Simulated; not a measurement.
# Energy ranking of CaGa2 structures

These are results of DFT PBE, scalar-relativistic, plane waves, PAW, not measurements. All cells share a 420 eV cutoff and Γ-centred k meshes spaced at most 0.3 Å⁻¹ (0.19 for metals, 2π included).

These are static lattice energies at zero pressure. Larger cells and other orderings weren't all tried, so the list isn't exhaustive. For metals, differences of a few meV/atom aren't resolved. No run is spin-polarised.

| # | started from | space group | atoms | V (Å³/atom) | ΔE (meV/atom) | gap on mesh (eV) | rattle test |
| --- | --- | --- | --- | --- | --- | --- | --- |
| 1 | database cell | P6_3/mmc (No. 194) | 6 | 21.6 | 0 | 0.00 | - |
| 2 | database cell | P6/mmm (No. 191) | 3 | 23.1 | 35 | 0.00 | - |
| 3 | anatase type, changed | I4_1/amd (No. 141) | 6 | 23.1 | 47 | 0.00 | - |
| 4 | cubic Laves (C15) type | Fd-3m (No. 227) | 6 | 21.1 | 76 | 0.00 | returns |

The lowest structure: Space group P6_3/mmc (No. 194), hexagonal, a = 4.501 Å, c = 7.385 Å. Around Ca lie 6 Ga at 3.01 Å, 6 Ga at 3.38 Å and 2 Ca at 3.69 Å; Ga has 3 Ga at 2.68 Å, 3 Ca at 3.01 Å, 1 Ga at 3.05 Å and 3 Ca at 3.38 Å. Its energy against the elements is -0.52 eV/atom. The zero of energy is the lowest elemental structures computed at the same level; no fitted shifts are applied.

Space group P6_3/mmc (No. 194). a = 4.501 Å, b = 4.501 Å, c = 7.385 Å, α = 90.00°, β = 90.00°, γ = 120.00°
```tsv
atom	site	symmetry	x	y	z
Ca	2b	-6m2	0.0000	0.0000	0.2500
Ga	4f	3m.	0.3333	0.6667	0.0432
```

The second: Space group P6/mmm (No. 191), hexagonal, a = 4.329 Å, c = 4.275 Å. Around Ca lie 12 Ga at 3.29 Å; Ga is coordinated by 3 Ga at 2.50 Å.

Run times: 10 of the runs behind this needed 4 s to 4.5 min of wall time each (median 73 s), on 1 to 2 threads of various Arm Neoverse and Intel Xeon processors (where recorded). Launch command of the longest: `dft run input.yaml --threads 1 --pin off --max-ram 2560MiB --backend cpu --events-out ev --progress --plain --runs-dir out`. Some hosts were shared, and the program was a development build.
